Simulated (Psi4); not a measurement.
**TPSS/aug-cc-pVTZ run of PN (phosphorus nitride)**

Aim: the vertical singlet–triplet gap of PN (phosphorus nitride) at TPSS/aug-cc-pVTZ, from 2 runs. 

The calculation is run with Psi4 1.11.

**Experimental background.**

NIST CCCBDB quotes, for the gas: dipole moment 2.75 D.

The runs below are set against these values where they give the same quantity.

## (1) The structure to begin with

PN: 2 atoms, total charge 0, spin state singlet. As SMILES, `N#P`. Geometry: the measured bond length.

Bond lengths: N1–P2 1.491 Å.

## (2) The energy at TPSS/aug-cc-pVTZ

File calc.py:

```python
import psi4

psi4.set_memory(1600000000)
psi4.set_num_threads(1)
psi4.core.set_output_file('run.log', False)

m = psi4.geometry("""
0 1
N      0.000000     0.000000     0.000000
P      0.000000     0.000000     1.490866
symmetry c1
""")

psi4.set_options({
    'basis': 'aug-cc-pVTZ',
    'puream': True,
    'e_convergence': 1e-09,
    'd_convergence': 1e-08,
    'scf_type': 'pk',
    'dft_radial_points': 99,
    'dft_spherical_points': 590,
})

energy_value, wavefunction = psi4.energy('TPSS', molecule=m, return_wfn=True)
print(f'total energy {energy_value:.8f} hartree = {energy_value * 27.211386:.5f} eV')
```

Run with:

```console
$ python calc.py
```

run.log:

```text
[...]
  Running in c1 symmetry.
[...]
  Nuclear repulsion =   37.269350243650337
[...]
  Multiplicity = 1
[...]
  Nalpha       = 11
  Nbeta        = 11
[...]
    Number of basis functions: 96
[...]
   @RKS iter   1:  -395.59164504463280    1.14152e-01   1.11146e-02 DIIS/ADIIS
[...]
   @RKS iter  12:  -396.13082252810017   -8.52651e-13   1.54768e-09 DIIS
[...]
    Orbital Energies [Eh]
    ---------------------
    Doubly Occupied:
       1A    -76.658479     2A    -14.140460     3A     -6.416606
       4A     -4.595665     5A     -4.595665     6A     -4.590139
       7A     -0.796674     8A     -0.459835     9A     -0.309072
      10A     -0.309072    11A     -0.290900
[...]
  @RKS Final Energy:  -396.13082252810017
   => Energetics <=
    Nuclear Repulsion Energy =             37.2693502436503366
    One-Electron Energy =                -619.9741968980492857
    Two-Electron Energy =                 216.6413741787353899
    DFT Exchange-Correlation Energy =     -30.0673500524366588
    Empirical Dispersion Energy =           0.0000000000000000
    VV10 Nonlocal Energy =                  0.0000000000000000
    Total Energy =                       -396.1308225281001683
[...]
 Multipole Moments:
 ------------------------------------------------------------------------------------
     Multipole            Electronic (a.u.)      Nuclear  (a.u.)        Total (a.u.)
 ------------------------------------------------------------------------------------
 L = 1.  Multiply by 2.5417464519 to convert [e a0] to [Debye]
 Dipole X            :         -0.0000000            0.0000000           -0.0000000
 Dipole Y            :          0.0000000            0.0000000            0.0000000
 Dipole Z            :          1.4598304           -0.4240837            1.0357467
 Magnitude           :                                                    1.0357467
[...]
```

The script printed:

```text
total energy -396.13082253 hartree = -10779.26872 eV
```

It took 15 s on 1 thread of Intel Xeon Platinum 8488C (Sapphire Rapids), shared host; peak memory 0.94 GiB.

## (3) The triplet at the same level

File job.dat:

```
memory 1600 MB

molecule system {
  0 3
  N
  P 1 R2

  R2 = 1.490866
  symmetry c1
}

set globals {
  basis                aug-cc-pVTZ
  reference            uks
  puream               true
  e_convergence        1e-09
  d_convergence        1e-08
  scf_type             pk
  dft_radial_points    99
  dft_spherical_points 590
  maxiter              100
}

e, wfn = energy('tpss', return_wfn=True)
oeprop(wfn, 'QUADRUPOLE', 'MAYER_INDICES', 'WIBERG_LOWDIN_INDICES')
```

Run with:

```console
$ psi4 -n 1 job.dat job.out
```

job.out:

```text
[...]
  Running in c1 symmetry.
[...]
  Nuclear repulsion =   37.269350243650337
[...]
  Multiplicity = 3
[...]
  Nalpha       = 12
  Nbeta        = 10
[...]
    Number of basis functions: 96
[...]
   @UKS iter   1:  -395.52328713065771    1.82510e-01   1.02509e-02 DIIS/ADIIS
[...]
   @UKS iter  14:  -395.98966170478195   -2.27374e-12   1.63559e-09 DIIS
[...]
   @S^2 Observed:                2.012689758E+00
[...]
    Orbital Energies [Eh]
    ---------------------
    Alpha Occupied:
       1A    -76.679316     2A    -14.175928     3A     -6.431563
       4A     -4.613337     5A     -4.610819     6A     -4.605885
       7A     -0.836044     8A     -0.501635     9A     -0.363456
      10A     -0.335682    11A     -0.331747    12A     -0.154415
    Alpha Virtual:
      13A     -0.138472    14A     -0.007937    15A      0.007951
      16A      0.032386    17A      0.035819    18A      0.057868
      19A      0.099726    20A      0.101002    21A      0.101007
      22A      0.102154    23A      0.102265    24A      0.187482
      25A      0.189769    26A      0.190046    27A      0.260430
[...]
  @UKS Final Energy:  -395.98966170478195
   => Energetics <=
    Nuclear Repulsion Energy =             37.2693502436503366
    One-Electron Energy =                -619.4717489894094342
    Two-Electron Energy =                 216.2951363976686423
    DFT Exchange-Correlation Energy =     -30.0823993566915497
    Empirical Dispersion Energy =           0.0000000000000000
    VV10 Nonlocal Energy =                  0.0000000000000000
    Total Energy =                       -395.9896617047819518
[...]
 Multipole Moments:
 ------------------------------------------------------------------------------------
     Multipole            Electronic (a.u.)      Nuclear  (a.u.)        Total (a.u.)
 ------------------------------------------------------------------------------------
 L = 1.  Multiply by 2.5417464519 to convert [e a0] to [Debye]
 Dipole X            :          0.0000000            0.0000000            0.0000000
 Dipole Y            :         -0.0000000            0.0000000           -0.0000000
 Dipole Z            :          0.8720424           -0.4240837            0.4479587
 Magnitude           :                                                    0.4479587
 L = 2.  Multiply by 1.3450342976 to convert [e a0^2] to [Debye ang]
 Quadrupole XX       :        -13.0534791            0.0000000          -13.0534791
 Quadrupole XY       :          0.6073383            0.0000000            0.6073383
[...]
```

Run time: 23 s. Hardware: 1 thread of Intel Xeon Platinum 8488C (Sapphire Rapids), shared host; peak memory 0.94 GiB.

## (4) What came out

At TPSS/aug-cc-pVTZ:

| quantity | value |
| --- | --- |
| singlet: total energy | -396.13082 Eh |
| singlet: dipole moment | 2.63 D |
| singlet: HOMO energy | -7.92 eV |
| singlet: LUMO energy | -3.30 eV |
| singlet: HOMO–LUMO gap | 4.62 eV |
| triplet: total energy | -395.98966 Eh |
| triplet: dipole moment | 1.14 D |
| triplet: HOMO energy (highest over α and β) | -4.20 eV |
| triplet: ⟨S²⟩ | 2.013 |
| vertical energy of the triplet above the singlet | 3.841 eV |

In words: At this shape the triplet lies 3.84 eV (371 kJ/mol) above the singlet. At TPSS/aug-cc-pVTZ: The measured dipole moment is 2.75 D (NIST CCCBDB); the computed value is 0.12 D (4 %) too low.
